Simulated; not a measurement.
GaP (zinc blende, F-43m), PBEsol in a plane-wave PAW code, all energies at zero smearing, with the estimated change up to a 700 eV cutoff added, with one set of potentials and settings (totals compare only within such a set). Cell of 2 atoms (1 P, 1 Ga): -4484.058 eV.

```json
[
 {"element": "P", "reference phase": "Cmce, 4 atoms in the cell", "E (eV/atom)": "-740.0371"},
 {"element": "Ga", "reference phase": "Cmce, 4 atoms in the cell", "E (eV/atom)": "-3743.2031"}
]
```

Formation energy per atom, worked out: (-4484.058 − 1×(-740.0371) − 1×(-3743.2031))/2 = -0.409 eV/atom (-39 kJ per mol of atoms), at 0 K, without zero-point energy or fitted corrections.

Measured, for comparison: ΔH_f (eV/atom) -0.53 [room temperature; 298 K; sources disagree; as given in Amanda Wang, Ryan Kingsbury, Matthew McDermott et al., Scientific Reports (2021), doi:10.1038/s41598-021-94550-5] against -0.41. The calculation is for a static lattice.

The cell was relaxed with PBEsol under the symmetry of its start. The references are the lowest solids computed at this level, not always the standard phases. Scalar-relativistic: spin–orbit coupling is off unless named, which matters more the heavier the elements.

Potentials: the later of the program's two PAW sets.
